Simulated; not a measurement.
**BaTiO₃: computed property card**

BaTiO3:
```
CELL_PARAMETERS angstrom
      3.95548     0.00000     0.00000
      0.00000     3.95548     0.00000
      0.00000     0.00000     4.04600
ATOMIC_POSITIONS crystal
  Ba 0.50000 0.50000 0.58272
  Ti 0.00000 0.00000 0.09791
  O  0.00000 0.50000 0.06335
  O  0.50000 0.00000 0.06335
  O  0.00000 0.00000 0.55266
```

Space group P4mm (No. 99); conventional cell a = b = 3.9555 Å, c = 4.0460 Å, α = β = γ = 90.00°.

Method: DFT-PBEsol with PAW potentials. Structure relaxed to zero pressure with the same functional. Other levels are named where they apply.

Cell and energy:

Volume per atom: 12.66 Å³
Density: 6.12 g/cm³
Formation energy from the elements (no fitted shifts): -3.18 eV/atom

Electronic structure:

- Band gap: 1.85 eV (indirect)
- Valence-band maximum: at A
- Conduction-band minimum: at Γ
- Smallest direct gap on the standard path: 2.22 eV
- Electron effective mass: 0.40, 0.40, 7.5 mₑ (principal values)
- Electron effective mass with spin–orbit coupling: 0.40, 0.40, 7.4 mₑ (principal values)
- Hole effective mass: 0.80, 0.80, 22 mₑ (principal values)
- Hole effective mass with spin–orbit coupling: 0.80, 0.80, 21 mₑ (principal values)
- HSE06 gap on the PBEsol cell: 3.34 eV
- Gap with spin–orbit coupling: 1.85 eV

Mechanics:

- Bulk modulus (Birch–Murnaghan fit): 1220 kbar
- Pressure derivative B′: 10.2

Dielectric response:

- Electronic dielectric constant ε∞ (DFPT) = 6.44 (xx = yy), 5.73 (zz)
- Born charges (a third of the trace) = Ba +2.79, Ti +6.60, O -3.24 to -2.91 e
- Largest static χ(2) component = 30 pm/V

Phonons:

* **Highest zone-centre frequency (without LO–TO term)**: 520 cm⁻¹
* **Zone-centre stability**: unstable, softest mode 112i cm⁻¹
* **Dynamical stability on the path**: unstable, down to 114i cm⁻¹

Measured values beside these (the calculation is for a static lattice, so differences also hold thermal and zero-point effects unless the basis says static lattice):

```tsv
quantity	measured	PBEsol	basis and source
gap (eV)	3.26	1.85 (1.85 with spin–orbit coupling); HSE06 3.34	optical gap; temperature not stated; as given in Jiangang He, Cesare Franchini, Journal of Physics Condensed Matter (2017), arXiv:1706.08159
```

The PBEsol relaxation kept the symmetry of its start. No spin polarisation was allowed. The references are the lowest solids computed at this level, not always the standard phases (solids in place of the gases). Scalar-relativistic: spin–orbit coupling is off unless named, which matters more the heavier the elements.

Potentials: the earlier of the program's two PAW sets. The files were generated under PBE; for other functionals the program regenerates the frozen cores, and for LDA and PBEsol the local potential too.
